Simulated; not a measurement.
# Bulk modulus of some phosphides, arsenides and antimonides

Method: r²SCAN (PAW). References are measured values corrected to a static lattice or taken at low temperature (these still hold zero-point motion).

Values in GPa.

```json
[
 {"solid": "zinc-blende InP", "reference": "72", "r²SCAN": "68.3", "error (%)": "-5.1"},
 {"solid": "zinc-blende InSb", "reference": "46.1", "r²SCAN": "43.3", "error (%)": "-6.1"},
 {"solid": "zinc-blende BP", "reference": "176 (168–176)", "r²SCAN": "169", "error (%)": "-4.0"},
 {"solid": "zinc-blende GaAs", "reference": "76.7", "r²SCAN": "72.3", "error (%)": "-5.7"},
 {"solid": "zinc-blende InAs", "reference": "58.6", "r²SCAN": "57.2", "error (%)": "-2.4"},
 {"solid": "zinc-blende GaP", "reference": "89.6", "r²SCAN": "87.7", "error (%)": "-2.1"}
]
```

Over these 6 solids the mean error is -4.2 %, the mean absolute error 4.2 % (median 4.6 %), and the worst case zinc-blende InSb at -6.1 %; the value is below the reference in 6 of 6 cases.

All these references are brought to a static lattice.

Spin–orbit coupling is left out, also for the solids with elements from indium on (zinc-blende InP, zinc-blende InSb, zinc-blende InAs); its size isn't shown.

Brackets give the range of our sources, which can hold other temperatures.

Differences are worked out from the printed values.

Each level is taken at its own relaxed cell. The program's density-functional and Hartree–Fock values are scalar-relativistic unless marked +SOC, with PAW data made under PBE.

Not in this set, of the phosphides, arsenides and antimonides with a reference value in our tables and a result at some level: 4 for a reference at room or unstated temperature; 1 for no value at r²SCAN (not run, a failed fit, an unstable or unbound cell, or a value held back for tests). These can be a level's worst cases. At least 2 more with a reference value are held back for tests. Layered and molecular crystals are counted apart.

References as tabulated in Mejia-Rodriguez and Trickey (2018), arXiv:1807.09216; Goldzak et al. (2022), arXiv:2208.04865.

The program is a first-principles code.
